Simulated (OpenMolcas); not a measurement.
# HF/def2-SVP run of C4H4 (1-buten-3-yne)

What is the vertical singlet–triplet gap of C4H4 (1-buten-3-yne) at HF/def2-SVP? 

Program for the calculation: OpenMolcas 26.06.

**Experimental background.**

NIST CCCBDB quotes, for the gas: dipole moment 0.22 D.

How close the calculation comes is told below.

### 1 The system as given

C4H4: 8 atoms, total charge 0, spin state singlet. SMILES: `C#CC=C`. The shape is that of a PBE0-D4/def2-TZVP optimisation.

Bond lengths: C1–C2 1.203 Å, C2–C3 1.418 Å, C3–C4 1.332 Å, C1–H5 1.064 Å, C3–H6 1.087 Å, C4–H7 1.083 Å, C4–H8 1.083 Å. Angles: C1–C2–C3 178.4°, C2–C3–C4 124.2°, C2–C1–H5 179.5°, C2–C3–H6 116.0°, C4–C3–H6 119.8°, C3–C4–H7 120.7°, C3–C4–H8 121.4°, H7–C4–H8 117.8°.

### 2 Energy and forces at HF/def2-SVP

The input, job.inp:

```
&GATEWAY
  BASLIB=$CurrDir
  COORD
  8
  bohr
  C     -2.06246599     2.98614522    -1.69005766
  C     -0.65074609     1.57981104    -0.59545270
  C      1.05316327    -0.01885947     0.71607392
  C      0.84589811    -2.52516543     0.82000886
  H     -3.32075903     4.21633803    -2.66334221
  H      2.60729293     0.91791557     1.67866261
  H      2.21026147    -3.64579192     1.85433155
  H     -0.68264467    -3.51037415    -0.12020548
  BASIS=def2-SVP
  GROUP=NoSym

&SEWARD

&SCF
  PRORBITALS=1 1

&ALASKA
```

The basis set def2-SVP is read from a file made from the Basis Set Exchange's data (not shown).

Started as:

```bash
$ export MOLCAS_MEM=1860
$ pymolcas job.inp > job.log
```

Log:

```text
--- Start Module: gateway ---
[...]
--- Stop Module: gateway /rc=_RC_ALL_IS_WELL_ ---
[...]
      Basis functions           76
[...]
--- Start Module: scf ---
[...]
       Convergence after  12 Iterations
[...]
::    Total SCF energy                               -153.5957465048
[...]
      Total spin, S                                     0.0000000000
[...]
      Total electronic charge=   28.000000
      Total            charge=   -0.000000
[...]
      Dipole Moment (debye):
      Origin of the operator (angstrom)=   -0.0910    0.2260   -0.0838
                   X=  1.9233E-01               Y= -4.1367E-01               Z=  1.7085E-01           Total=  4.8714E-01
      Quadrupole Moment (debye*angstrom):
[...]
--- Stop Module: scf /rc=_RC_ALL_IS_WELL_ ---
[...]
--- Start Module: alaska ---
[...]
 *              Molecular gradients               *
 **************************************************
  Irreducible representation: a
 ------------------------------------------------------------------------------------------
                              X                       Y                       Z
 ------------------------------------------------------------------------------------------
  C1               -1.40167749040492E-02    1.44871874541295E-02   -1.09213815510643E-02
  C2                2.55492683197387E-02   -2.54898997021629E-02    1.98070348090291E-02
  C3               -1.25185835291002E-02    1.77031549364486E-02   -1.02150928980862E-02
  C4               -5.46366560853662E-04   -7.21906449285115E-03    3.31786664899303E-04
  H5                4.22062772387211E-04   -5.36368156070832E-04    3.40407879705795E-04
  H6                1.25003449782790E-03    1.08781127622004E-03    7.48061947087875E-04
  H7                6.26087355519278E-04   -1.49005835190952E-04    4.32350315072494E-04
  H8               -7.65727951492323E-04    1.16184519404872E-04   -5.23167166638583E-04
[...]
--- Stop Module: alaska /rc=_RC_ALL_IS_WELL_ ---
[...]
```

Run time: 5.4 s. Hardware: 1 thread of Arm Neoverse V1, shared host; peak memory 0.43 GiB.

### 3 The triplet at the same level

The input, job.input:

```
* C4H4 Hartree-Fock

&GATEWAY
  BASLIB = $CurrDir
  COORD
  8
  bohr
  C     -2.06246599     2.98614522    -1.69005766
  C     -0.65074609     1.57981104    -0.59545270
  C      1.05316327    -0.01885947     0.71607392
  C      0.84589811    -2.52516543     0.82000886
  H     -3.32075903     4.21633803    -2.66334221
  H      2.60729293     0.91791557     1.67866261
  H      2.21026147    -3.64579192     1.85433155
  H     -0.68264467    -3.51037415    -0.12020548
  BASIS = def2-SVP
  GROUP = NoSym

&SEWARD

&SCF
  UHF
  SPIN = 3
  PRORBITALS = 1 1

&ALASKA
```

The basis set def2-SVP is read from a file made from the Basis Set Exchange's data (not shown).

Started as:

```bash
$ export MOLCAS_MEM=1860
$ pymolcas job.input > job.log
```

Log:

```text
--- Start Module: gateway ---
[...]
--- Stop Module: gateway /rc=_RC_ALL_IS_WELL_ ---
[...]
      Basis functions           76
[...]
--- Start Module: scf ---
[...]
       Convergence after  23 Iterations
[...]
::    Total SCF energy                               -153.4933419770
[...]
      Total spin, S                                     1.0549981605
[...]
      Total electronic charge=   28.000000
      Total            charge=   -0.000000
[...]
      Dipole Moment (debye):
      Origin of the operator (angstrom)=   -0.0910    0.2260   -0.0838
                   X=  1.6070E-01               Y= -1.6179E-01               Z=  1.2481E-01           Total=  2.5996E-01
      Quadrupole Moment (debye*angstrom):
[...]
--- Stop Module: scf /rc=_RC_ALL_IS_WELL_ ---
[...]
--- Start Module: alaska ---
[...]
 *              Molecular gradients               *
 **************************************************
  Irreducible representation: a
 ------------------------------------------------------------------------------------------
                              X                       Y                       Z
 ------------------------------------------------------------------------------------------
  C1                2.77810239581697E-02   -2.52361844048465E-02    2.13016085364988E-02
  C2               -5.18553489176070E-02    4.48016058191678E-02   -3.95347346435519E-02
  C3                4.34107493317226E-03   -2.17431603421384E-01    2.41556966728216E-02
  C4                1.70216103761325E-02    1.97817487447961E-01   -7.75431004986060E-03
  H5                2.91131973770842E-04   -4.03005824325842E-04    2.37133099352249E-04
  H6                2.51818646309898E-03   -7.19419425799339E-04    1.77470330110885E-03
  H7                2.33582849029368E-03    5.66099945845888E-04    1.53188901687917E-03
  H8               -2.43350727710379E-03    6.05019863384904E-04   -1.71198593322797E-03
[...]
--- Stop Module: alaska /rc=_RC_ALL_IS_WELL_ ---
[...]
```

Wall time 7.5 s (1 thread of Arm Neoverse V1, shared host); peak memory 0.43 GiB.

### 4 Outcome

At HF/def2-SVP:

```
                                        quantity          value
                           singlet: total energy  -153.59575 Eh
                          singlet: dipole moment         0.49 D
                            singlet: HOMO energy       -9.41 eV
                            singlet: LUMO energy        3.07 eV
                          singlet: HOMO–LUMO gap       12.48 eV
               singlet: largest force on an atom     2.117 eV/Å
                           triplet: total energy  -153.49334 Eh
                          triplet: dipole moment         0.26 D
     triplet: HOMO energy (highest over α and β)       -6.86 eV
      triplet: LUMO energy (lowest over α and β)        0.67 eV
                                   triplet: ⟨S²⟩          2.168
               triplet: largest force on an atom    11.252 eV/Å
vertical energy of the triplet above the singlet       2.787 eV
```

**Reading.** At this shape the triplet lies 2.79 eV (64 kcal/mol) above the singlet. The largest force (singlet) is 2.12 eV/Å: the shape isn't a stationary point for this species at this level. Mulliken charges (singlet) run from -0.31 on C1 to +0.17 on C2; they depend strongly on the basis. At HF/def2-SVP: The measured dipole moment is 0.22 D (NIST CCCBDB); the computed value is 0.27 D (121 %) too high. ⟨S²⟩ (triplet) is 2.17 where a pure triplet has 2.00: the reference is spin-contaminated.
